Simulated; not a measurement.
# H2ClO (doublet): from Hartree-Fock to the top rungs at distance Cl1–H2 along a hydrogen transfer = 1.516 Å, cc-pVDZ, part 2 of 2

Gaussian basis; cc-pVDZ, core rule «outside noble gas», up to 6 orbitals frozen.

### Step 8. CCSDT(Q) on UHF

The input, in.yaml:

```yaml
crystal:
  periodic: [false, false, false]
  atoms:
    - {symbol: Cl, position_ang: [-0.843165, 0.017719, 0.000000]}
    - {symbol: H, position_ang: [0.672835, 0.017719, 0.000000]}
    - {symbol: O, position_ang: [1.702835, 0.017719, 0.000000]}
    - {symbol: H, position_ang: [1.954694, -0.922231, 0.000000]}
basis:
  gaussian: {orbitals: cc-pVDZ}
magnetization: {spin_polarized: true, initial_magnetization: 1}
correlation: {method: ccsdt_q, electrons: outside_noble_gas}
```

The run is started by

```sh
$ dft run in.yaml --threads 1 --pin off --events-out ev --progress --plain --max-ram 2393MiB
```

Output, shortened:

```text
Functional definition: HF
  name "HF"
  cite "Fock, Z. Phys. 61, 126 (1930) doi:10.1007/BF01340294"
  parent pbe
[...]
741 factors; integrals over basis functions are off by at most 2.6e-7 eV
[...]
mean field -14570.35624114 eV, -535.4507157196 hartree, gradient 7.1e-6 eV, S^2 0.780142; 13 other end points of the search recorded, 0 dependent functions left out
determinant -14570.35624114 eV, -535.4507157196 hartree, with singles and doubles -14579.98383088 eV, -535.8045231170 hartree
determinant -14569.90591141 eV, -535.4341664075 hartree, with singles and doubles -14579.48129528 eV, -535.7860552743 hartree
determinant -14569.85126611 eV, -535.4321582296 hartree, with singles and doubles -14579.33823887 eV, -535.7807980480 hartree
determinant -14569.77929986 eV, -535.4295135186 hartree, with singles and doubles -14578.87665104 eV, -535.7638350083 hartree
determinant -14570.35624114 eV, -535.4507157196 hartree, with singles and doubles -14579.98450746 eV, -535.8045479806 hartree
determinant -14569.90591141 eV, -535.4341664075 hartree, with singles and doubles -14579.50717090 eV, -535.7870061859 hartree
6 core orbitals not correlated: weight in the atoms' cores, before any rotation towards them, 1.000 or more for the frozen orbitals, at most 0.000 for the correlated occupied ones
reference -14570.35624114 eV, -535.4507157196 hartree; 8, 7 occupied and 28, 29 virtual orbitals, 741 factors
second order -8.93492062 eV of doubles, -0.00000000 eV of singles
cycle   1  -9.36022309 eV  change   -4.3e-1 eV  update   6.7e-2
[...]
cycle  19  -9.81763531 eV  change   -1.0e-6 eV  update   1.6e-6
perturbative correction -0.02221495 eV, -0.0008163842 hartree
Total energy: -14580.19609139 eV, -535.8123235468 hartree
```

Run time: 34 s. Hardware: 1 thread of Arm Neoverse V2, shared host; peak memory 0.54 GiB.

From the report: ⟨S²⟩ of the determinant 0.780 (pure doublet: 0.75); correlation -9.8399 eV; T1 0.015; largest double amplitude 0.04.

### Step 9. CASSCF and MRCISD+Q, 3 electrons in 3 orbitals

in.yaml: that of step 8 with these lines changed.

```diff
@@ -9,3 +9,3 @@
   gaussian: {orbitals: cc-pVDZ}
-magnetization: {spin_polarized: true, initial_magnetization: 1}
-correlation: {method: ccsdt_q, electrons: outside_noble_gas}
+magnetization: {spin_polarized: false, initial_magnetization: 1}
+correlation: {method: fic_mrcisd_q, electrons: outside_noble_gas, active_space: {window: {electrons: 3, orbitals: 3}}}
```

The command is unchanged.

Output, shortened:

```text
Functional definition: HF
  name "HF"
  cite "Fock, Z. Phys. 61, 126 (1930) doi:10.1007/BF01340294"
  parent pbe
[...]
410 factors; integrals over basis functions are off by at most 1.5e-3 eV
[...]
mean field -14570.08894874 eV, -535.4408929052 hartree, gradient 5.8e-6 eV, S^2 0.750000; 13 other end points of the search recorded, 0 dependent functions left out
reference -14570.08894874 eV, -535.4408929052 hartree; 14, 13 occupied and 28, 29 virtual orbitals, 410 factors
state -14570.83505176 eV, -535.4683116854 hartree
contracted CI cycle   1: correlation 0.00000000 eV, 0.0000000000 hartree, residual 3.01e1 eV
contracted CI cycle   2: correlation -8.25509247 eV, -0.3033690527 hartree, residual 4.30e0 eV
contracted CI cycle   3: correlation -8.44693748 eV, -0.3104192268 hartree, residual 9.62e-1 eV
[...]
contracted CI cycle   4: correlation -7.95544598 eV, -0.2923572473 hartree, residual 4.19e-1 eV
contracted CI cycle   5: correlation -7.96039894 eV, -0.2925392653 hartree, residual 3.30e-1 eV
contracted CI cycle   6: correlation -7.96246279 eV, -0.2926151104 hartree, residual 1.40e-1 eV
contracted CI cycle   7: correlation -7.96272483 eV, -0.2926247402 hartree, residual 4.39e-2 eV
contracted CI cycle   8: correlation -7.96275036 eV, -0.2926256785 hartree, residual 1.54e-2 eV
contracted CI cycle   9: correlation -7.96275381 eV, -0.2926258053 hartree, residual 5.97e-3 eV
contracted CI cycle  10: correlation -7.96275429 eV, -0.2926258230 hartree, residual 2.40e-3 eV
contracted CI cycle  11: correlation -7.96275438 eV, -0.2926258260 hartree, residual 9.52e-4 eV
state -14570.26291941 eV, -535.4472862094 hartree; corrected -14578.97447933 eV, -535.7674301316 hartree
state -14570.83505176 eV, -535.4683116854 hartree; corrected -14580.07797865 eV, -535.8079829837 hartree
Total energy: -14580.07797865 eV, -535.8079829837 hartree
```

It took 2.6 s on 1 thread of Arm Neoverse V2, shared host.

From the report: 9 determinants; active occupations 1.97, 1.00, 0.03.

### Step 10. CASSCF and NEVPT2, 3 electrons in 3 orbitals

in.yaml: that of step 9 with these lines changed.

```diff
@@ -10,2 +10,2 @@
 magnetization: {spin_polarized: false, initial_magnetization: 1}
-correlation: {method: fic_mrcisd_q, electrons: outside_noble_gas, active_space: {window: {electrons: 3, orbitals: 3}}}
+correlation: {method: sc_nevpt2, electrons: outside_noble_gas, active_space: {window: {electrons: 3, orbitals: 3}}}
```

Launched as before.

Output, shortened:

```text
Functional definition: HF
  name "HF"
  cite "Fock, Z. Phys. 61, 126 (1930) doi:10.1007/BF01340294"
  parent pbe
[...]
410 factors; integrals over basis functions are off by at most 1.5e-3 eV
[...]
mean field -14570.08894874 eV, -535.4408929052 hartree, gradient 5.8e-6 eV, S^2 0.750000; 13 other end points of the search recorded, 0 dependent functions left out
reference -14570.08894874 eV, -535.4408929052 hartree; 14, 13 occupied and 28, 29 virtual orbitals, 410 factors
state -14570.83505176 eV, -535.4683116854 hartree
state -14570.83505176 eV, -535.4683116854 hartree; corrected -14579.33837475 eV, -535.7808030416 hartree
state -14570.26291941 eV, -535.4472862094 hartree
state -14570.26291941 eV, -535.4472862094 hartree; corrected -14578.11674672 eV, -535.7359090397 hartree
state -14570.83505176 eV, -535.4683116854 hartree; corrected -14579.33837475 eV, -535.7808030416 hartree
Total energy: -14579.33837475 eV, -535.7808030416 hartree
```

Wall time 2 s (1 thread of Arm Neoverse V2, shared host).

From the report: 9 determinants; active occupations 1.97, 1.00, 0.03.

### Step 11. CASSCF and MRCISD+Q, 15 electrons in 10 orbitals

in.yaml: that of step 10 with these lines changed.

```diff
@@ -10,2 +10,2 @@
 magnetization: {spin_polarized: false, initial_magnetization: 1}
-correlation: {method: sc_nevpt2, electrons: outside_noble_gas, active_space: {window: {electrons: 3, orbitals: 3}}}
+correlation: {method: fic_mrcisd_q, electrons: outside_noble_gas, active_space: {window: {electrons: 15, orbitals: 10}, shells: [{species: Cl, l: s, shell: 3}, {species: Cl, l: p, shell: 3}, {species: H, l: s, shell: 1}, {species: O, l: s, shell: 2}, {species: O, l: p, shell: 2}]}}
```

Launched as before.

Output, shortened:

```text
Functional definition: HF
  name "HF"
  cite "Fock, Z. Phys. 61, 126 (1930) doi:10.1007/BF01340294"
  parent pbe
[...]
741 factors; integrals over basis functions are off by at most 2.6e-7 eV
[...]
mean field -14570.08901163 eV, -535.4408952164 hartree, gradient 4.1e-6 eV, S^2 0.750000; 13 other end points of the search recorded, 0 dependent functions left out
reference -14570.08901163 eV, -535.4408952164 hartree; 14, 13 occupied and 28, 29 virtual orbitals, 741 factors
state -14571.84194730 eV, -535.5053144141 hartree
contracted CI cycle   1: correlation 0.00000000 eV, 0.0000000000 hartree, residual 2.85e1 eV
contracted CI cycle   2: correlation -7.38555675 eV, -0.2714142046 hartree, residual 5.03e0 eV
contracted CI cycle   3: correlation -7.63825888 eV, -0.2807008364 hartree, residual 1.08e0 eV
contracted CI cycle   4: correlation -7.65032737 eV, -0.2811443452 hartree, residual 2.78e-1 eV
contracted CI cycle   5: correlation -7.65112469 eV, -0.2811736463 hartree, residual 5.89e-2 eV
contracted CI cycle   6: correlation -7.65115864 eV, -0.2811748939 hartree, residual 1.18e-2 eV
contracted CI cycle   7: correlation -7.65116005 eV, -0.2811749457 hartree, residual 2.54e-3 eV
contracted CI cycle   8: correlation -7.65116012 eV, -0.2811749481 hartree, residual 5.43e-4 eV
state -14571.84194730 eV, -535.5053144141 hartree; corrected -14580.13174160 eV, -535.8099587354 hartree
Total energy: -14580.13174160 eV, -535.8099587354 hartree
Checks for a lower state left out: starts, orbital_swaps
```

Wall time 6 s (1 thread of Arm Neoverse V2, shared host); peak memory 0.54 GiB.

From the report: 2,752 determinants; active occupations 2.00, 2.00, 2.00, 2.00, 2.00, 1.98, 1.97, 1.00, 0.03, 0.02.

### Step 12. CASSCF and NEVPT2, 15 electrons in 10 orbitals

The input, in.yaml:

```yaml
crystal:
  periodic: [false, false, false]
  atoms:
    - {symbol: Cl, position_ang: [-0.843165, 0.017719, 0.000000]}
    - {symbol: H, position_ang: [0.672835, 0.017719, 0.000000]}
    - {symbol: O, position_ang: [1.702835, 0.017719, 0.000000]}
    - {symbol: H, position_ang: [1.954694, -0.922231, 0.000000]}
basis:
  gaussian: {orbitals: cc-pVDZ}
magnetization: {spin_polarized: false, initial_magnetization: 1}
correlation: {method: sc_nevpt2, electrons: outside_noble_gas, active_space: {window: {electrons: 15, orbitals: 10}, shells: [{species: Cl, l: s, shell: 3}, {species: Cl, l: p, shell: 3}, {species: H, l: s, shell: 1}, {species: O, l: s, shell: 2}, {species: O, l: p, shell: 2}]}}
```

Launched as before.

Output, shortened:

```text
Functional definition: HF
  name "HF"
  cite "Fock, Z. Phys. 61, 126 (1930) doi:10.1007/BF01340294"
  parent pbe
[...]
741 factors; integrals over basis functions are off by at most 2.6e-7 eV
[...]
mean field -14570.08901163 eV, -535.4408952164 hartree, gradient 4.1e-6 eV, S^2 0.750000; 13 other end points of the search recorded, 0 dependent functions left out
reference -14570.08901163 eV, -535.4408952164 hartree; 14, 13 occupied and 28, 29 virtual orbitals, 741 factors
state -14571.84194730 eV, -535.5053144141 hartree
state -14571.84194730 eV, -535.5053144141 hartree; corrected -14578.68671099 eV, -535.7568548401 hartree
Total energy: -14578.68671099 eV, -535.7568548401 hartree
Checks for a lower state left out: starts, orbital_swaps
```

It took 3 s on 1 thread of Arm Neoverse V2, shared host.

From the report: 2,752 determinants; active occupations 2.00, 2.00, 2.00, 2.00, 2.00, 1.98, 1.97, 1.00, 0.03, 0.02.

### Step 13. How many determinants matter

Natural occupations of the CASSCF valence state about the gap (report; correlated orbitals 4 to 10): 1.999, 1.997, 1.976, 1.970, 1.003, 0.030, 0.025. The count of effectively unpaired electrons, Σ n²(2 − n)², is 1.01; a single determinant of this spin has 1.

### Step 14. All levels against the top one

The yardstick is UCCSDT(Q), where the cluster series has nearly closed. Rows without a time come out of other runs: HF, MP2 and CCSD of CCSD(T), CCSDT of CCSDT(Q), CASSCF and MRCISD of the multireference runs.

Differences are taken before rounding.

```tsv
method	energy from the lowest RHF (meV)	from UCCSDT(Q) (meV)	time
RHF	0.0	+10107.1	
UHF	-267.2	+9839.9	
RMP2	-9270.9	+836.2	
UMP2	-9202.1	+905.0	
CISD	-9062.2	+1045.0	3.7 s
RCCSD	-9888.3	+218.8	
UCCSD	-9895.5	+211.7	
RCCSD(T)	-10070.9	+36.3	4.7 s
UCCSD(T)	-10071.2	+36.0	4.3 s
BCCD(T)	-10071.4	+35.8	5 s
RCCSDT	-10084.2	+22.9	
UCCSDT	-10084.9	+22.2	
RCCSDT(Q)	-10106.7	+0.5	41 s
UCCSDT(Q)	-10107.1	0	34 s
CASSCF pair	-746.1	+9361.0	
NEVPT2 pair	-9249.4	+857.7	2 s
MRCISD pair	-9205.0	+902.1	
MRCISD+Q pair	-9989.0	+118.1	2.6 s
CASSCF valence	-1753.0	+8354.1	
NEVPT2 valence	-8597.8	+1509.4	3 s
MRCISD valence	-9404.2	+703.0	
MRCISD+Q valence	-10042.8	+64.3	6 s
```

Among the levels timed on like hardware and quicker than the yardstick, those that no quicker one beats, quickest first: NEVPT2 pair (2 s, +857.7 meV); MRCISD+Q pair (2.6 s, +118.1 meV); UCCSD(T) (4.3 s, +36.0 meV); BCCD(T) (5 s, +35.8 meV).

### Step 15. What came out

The summary covers parts 1 to 2.

```
                         quantity                                                   value
   UCCSDT(Q) below the RHF energy                                             -10.1071 eV
              RMP2 from UCCSDT(Q)                                              +836.2 meV
              UMP2 from UCCSDT(Q)                                              +905.0 meV
             RCCSD from UCCSDT(Q)                                              +218.8 meV
          RCCSD(T) from UCCSDT(Q)                                               +36.3 meV
          UCCSD(T) from UCCSDT(Q)                                               +36.0 meV
         RCCSDT(Q) from UCCSDT(Q)                                                +0.5 meV
       NEVPT2 pair from UCCSDT(Q)                                              +857.7 meV
     MRCISD+Q pair from UCCSDT(Q)                                              +118.1 meV
    NEVPT2 valence from UCCSDT(Q)                                             +1509.4 meV
levels within 1 kcal/mol (43 meV)  RCCSD(T), UCCSD(T), BCCD(T), RCCSDT, UCCSDT, RCCSDT(Q)
                    T1 diagnostic                                                   0.025
   effectively unpaired electrons                                                    1.01
```

RCCSD(T) lands +36.3 meV from the yardstick (0.4 % of the correlation energy). One determinant dominates. Of the multireference levels listed MRCISD+Q valence comes nearest in total energy (+64.3 meV), which doesn't show that its space is the better one. These misses are within one basis, not against nature; the frozen cores of restricted and unrestricted runs differ, which can shift their rows.

For cost: BCCD(T) gets within 35.8 meV in 5 s, where UCCSDT(Q) took 34 s; the quickest level in the cost chart, NEVPT2 pair, takes 2 s and misses by 857.7 meV.
